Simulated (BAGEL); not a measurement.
**C2H6OS (dimethyl sulfoxide) at HF/3-21G (density fitting with cc-pvqz-jkfit)**

What is the vertical singlet–triplet gap of C2H6OS (dimethyl sulfoxide) at HF/3-21G (density fitting with cc-pvqz-jkfit)? 

The calculation is run with BAGEL 1.2.2.

**What was measured.**

NIST CCCBDB quotes, for the gas: dipole moment 3.96 D.

The results are compared with them further down.

## (1) The molecule

C2H6OS: 10 atoms, total charge 0, spin state singlet. SMILES: `CS(C)=O`. The coordinates come from a PBE0-D4/def2-TZVP relaxation.

Bond lengths: C1–S2 1.799 Å, S2–C3 1.799 Å, S2–O4 1.481 Å, C1–H5 1.090 Å, C1–H6 1.091 Å, C1–H7 1.091 Å, C3–H8 1.091 Å, C3–H9 1.091 Å, C3–H10 1.090 Å. Some angles: C1–S2–C3 96.4°, C1–S2–O4 106.7°, C3–S2–O4 106.7°, S2–C1–H5 106.7°, S2–C1–H6 109.1°, S2–C1–H7 110.0°, S2–C3–H8 109.1°, S2–C3–H9 110.0°, S2–C3–H10 106.7°, H5–C1–H6 109.9°.

## (2) A single-point energy at HF/3-21G (density fitting with cc-pvqz-jkfit)

input.json reads:

```json
{ "bagel" : [

{
  "title" : "molecule",
  "basis" : "3-21g",
  "df_basis" : "cc-pvqz-jkfit",
  "angstrom" : "true",
  "geometry" : [
    { "atom" : "C", "xyz" : [   -0.538550,    1.024850,   -0.710330 ] },
    { "atom" : "S", "xyz" : [    0.372860,   -0.522470,   -0.813650 ] },
    { "atom" : "C", "xyz" : [    0.684560,   -0.688070,    0.950140 ] },
    { "atom" : "O", "xyz" : [   -0.608280,   -1.572080,   -1.173760 ] },
    { "atom" : "H", "xyz" : [   -0.871540,    1.260960,   -1.720890 ] },
    { "atom" : "H", "xyz" : [   -1.402420,    0.887630,   -0.057570 ] },
    { "atom" : "H", "xyz" : [    0.113550,    1.818420,   -0.341200 ] },
    { "atom" : "H", "xyz" : [   -0.268360,   -0.698370,    1.482150 ] },
    { "atom" : "H", "xyz" : [    1.320930,    0.128790,    1.295130 ] },
    { "atom" : "H", "xyz" : [    1.197260,   -1.639630,    1.089980 ] }
  ]
},
{ "title" : "hf", "charge" : 0 },
{ "title" : "print", "file" : "orbitals.molden", "orbitals" : "true" }

]}
```

Launch:

```sh
$ BAGEL_NUM_THREADS=1 BAGEL input.json > input.out
```

Output:

```text
* using 1 threads per process

  ===============================================================
  ===============================================================

  *** Geometry ***

  { "atom" : "C", "xyz" : [     -1.017712,      1.936686,     -1.342329 ] },
  { "atom" : "S", "xyz" : [      0.704603,     -0.987325,     -1.537576 ] },
  { "atom" : "C", "xyz" : [      1.293631,     -1.300264,      1.795504 ] },
  { "atom" : "O", "xyz" : [     -1.149483,     -2.970801,     -2.218085 ] },
  { "atom" : "H", "xyz" : [     -1.646972,      2.382869,     -3.252011 ] },
  { "atom" : "H", "xyz" : [     -2.650190,      1.677378,     -0.108792 ] },
  { "atom" : "H", "xyz" : [      0.214578,      3.436316,     -0.644775 ] },
  { "atom" : "H", "xyz" : [     -0.507127,     -1.319728,      2.800858 ] },
  { "atom" : "H", "xyz" : [      2.496196,      0.243378,      2.447441 ] },
  { "atom" : "H", "xyz" : [      2.262494,     -3.098452,      2.059764 ] },

  Number of auxiliary basis functions:      772

  Since a DF basis is specified, we compute 2- and 3-index integrals:
    o Being stored without compression. Storage requirement is 0.017 GB

  Number of basis functions:       52
  Number of electrons      :       42

    * METHOD: MOLECULE                             0.51

  *** RHF ***

  === Nuclear Repulsion ===
   185.0606261889

      * DIIS with orbital gradients will be used.

  === RHF iteration (3-21g) ===
      0       -548.47892722          0.02460472           0.07
      1       -548.57078656          0.01766458           0.07
      2       -548.65011974          0.00250272           0.07
      3       -548.65231071          0.00077547           0.07
      4       -548.65261716          0.00027058           0.07
      5       -548.65268166          0.00004108           0.07
      6       -548.65268312          0.00000997           0.07
      7       -548.65268322          0.00000309           0.07
      8       -548.65268323          0.00000169           0.07
      9       -548.65268323          0.00000042           0.07
     10       -548.65268323          0.00000014           0.06
     11       -548.65268323          0.00000006           0.06
     12       -548.65268323          0.00000002           0.06
     13       -548.65268323          0.00000001           0.06
    * SCF iteration converged.

    * Permanent dipole moment:
           (   -0.731438,    -1.389997,    -0.895173) a.u.

    * METHOD: HF                                   1.07

    * METHOD: PRINT                                0.01

  ===============================================================
```

Run time: 1.7 s. Hardware: 1 thread of Arm Neoverse V2, shared host; peak memory 0.11 GiB.

## (3) The triplet, same level

job.json reads:

```json
{ "bagel" : [

{
  "title" : "molecule",
  "basis" : "3-21g",
  "df_basis" : "cc-pvqz-jkfit",
  "angstrom" : true,
  "geometry" : [
    { "atom" : "C", "xyz" : [      -0.538550,       1.024850,      -0.710330 ] },
    { "atom" : "S", "xyz" : [       0.372860,      -0.522470,      -0.813650 ] },
    { "atom" : "C", "xyz" : [       0.684560,      -0.688070,       0.950140 ] },
    { "atom" : "O", "xyz" : [      -0.608280,      -1.572080,      -1.173760 ] },
    { "atom" : "H", "xyz" : [      -0.871540,       1.260960,      -1.720890 ] },
    { "atom" : "H", "xyz" : [      -1.402420,       0.887630,      -0.057570 ] },
    { "atom" : "H", "xyz" : [       0.113550,       1.818420,      -0.341200 ] },
    { "atom" : "H", "xyz" : [      -0.268360,      -0.698370,       1.482150 ] },
    { "atom" : "H", "xyz" : [       1.320930,       0.128790,       1.295130 ] },
    { "atom" : "H", "xyz" : [       1.197260,      -1.639630,       1.089980 ] }
  ]
},

{
  "title" : "uhf",
  "nopen" : 2
},

{
  "title" : "print",
  "file" : "orbitals.molden",
  "orbitals" : true
}

]}
```

Launch:

```sh
$ BAGEL_NUM_THREADS=1 BAGEL job.json > job.out
```

Output:

```text
* using 1 threads per process

  ===============================================================
  ===============================================================

  *** Geometry ***

  { "atom" : "C", "xyz" : [     -1.017712,      1.936686,     -1.342329 ] },
  { "atom" : "S", "xyz" : [      0.704603,     -0.987325,     -1.537576 ] },
  { "atom" : "C", "xyz" : [      1.293631,     -1.300264,      1.795504 ] },
  { "atom" : "O", "xyz" : [     -1.149483,     -2.970801,     -2.218085 ] },
  { "atom" : "H", "xyz" : [     -1.646972,      2.382869,     -3.252011 ] },
  { "atom" : "H", "xyz" : [     -2.650190,      1.677378,     -0.108792 ] },
  { "atom" : "H", "xyz" : [      0.214578,      3.436316,     -0.644775 ] },
  { "atom" : "H", "xyz" : [     -0.507127,     -1.319728,      2.800858 ] },
  { "atom" : "H", "xyz" : [      2.496196,      0.243378,      2.447441 ] },
  { "atom" : "H", "xyz" : [      2.262494,     -3.098452,      2.059764 ] },

  Number of auxiliary basis functions:      772

  Since a DF basis is specified, we compute 2- and 3-index integrals:
    o Being stored without compression. Storage requirement is 0.017 GB

  Number of basis functions:       52
  Number of electrons      :       42

    * METHOD: MOLECULE                             0.51

  *** Open-shell HF ***

  === Nuclear Repulsion ===
   185.0606261889

      * DIIS with orbital gradients will be used.

  === UHF iteration (3-21g) ===
      0       -548.24736318          0.04518170           0.14
      1       -548.35636077          0.03345451           0.13
      2       -548.39828649          0.02498536           0.12
      3       -548.44327305          0.00348196           0.12
      4       -548.44962717          0.00283850           0.12
      5       -548.45487324          0.00182606           0.12
      6       -548.45752435          0.00065690           0.13
      7       -548.45762940          0.00041544           0.13
      8       -548.45771258          0.00023259           0.14
      9       -548.45777097          0.00011033           0.13
     10       -548.45778263          0.00003999           0.13
     11       -548.45778328          0.00001851           0.13
     12       -548.45778359          0.00000702           0.12
     13       -548.45778367          0.00000336           0.13
     14       -548.45778368          0.00000193           0.13
     15       -548.45778369          0.00000117           0.13
     16       -548.45778369          0.00000098           0.13
     17       -548.45778369          0.00000097           0.13
     18       -548.45778369          0.00000098           0.12
     19       -548.45778369          0.00000095           0.12
     20       -548.45778368          0.00000084           0.12
     21       -548.45778367          0.00000066           0.12
     22       -548.45778366          0.00000033           0.13
     23       -548.45778366          0.00000013           0.13
     24       -548.45778366          0.00000007           0.13
     25       -548.45778366          0.00000006           0.13
     26       -548.45778366          0.00000005           0.13
     27       -548.45778366          0.00000004           0.13
     28       -548.45778366          0.00000004           0.13
     29       -548.45778366          0.00000004           0.13
     30       -548.45778366          0.00000004           0.13
     31       -548.45778366          0.00000004           0.13
     32       -548.45778366          0.00000004           0.13
     33       -548.45778366          0.00000004           0.12
     34       -548.45778366          0.00000004           0.12
     35       -548.45778366          0.00000003           0.13
     36       -548.45778366          0.00000003           0.13
     37       -548.45778366          0.00000003           0.13
     38       -548.45778366          0.00000002           0.13
     39       -548.45778366          0.00000002           0.13
     40       -548.45778366          0.00000002           0.13
     41       -548.45778366          0.00000001           0.14
     42       -548.45778366          0.00000001           0.12
     43       -548.45778366          0.00000001           0.13
     44       -548.45778366          0.00000001           0.14
    * SCF iteration converged.

    * S^2 (UHF) is 2.0257

    * Permanent dipole moment:
           (   -0.144902,    -0.616072,    -0.529465) a.u.

    * METHOD: UHF                                  5.92

    * METHOD: PRINT                                0.01

  ===============================================================
```

Wall time 6.6 s (1 thread of Arm Neoverse V2, shared host); peak memory 0.11 GiB.

## (4) What came out

Level: HF/3-21G (density fitting with cc-pvqz-jkfit).

```
                                        quantity          value
                           singlet: total energy  -548.65268 Eh
                          singlet: dipole moment         4.60 D
                            singlet: HOMO energy       -9.37 eV
                            singlet: LUMO energy        5.79 eV
                          singlet: HOMO–LUMO gap       15.17 eV
                           triplet: total energy  -548.45778 Eh
                          triplet: dipole moment         2.10 D
                                   triplet: ⟨S²⟩          2.026
vertical energy of the triplet above the singlet       5.303 eV
```

What this shows: At this shape the triplet lies 5.30 eV (512 kJ/mol) above the singlet. At HF/3-21G: The measured dipole moment is 3.96 D (NIST CCCBDB); the computed value is 0.64 D (16 %) too high.
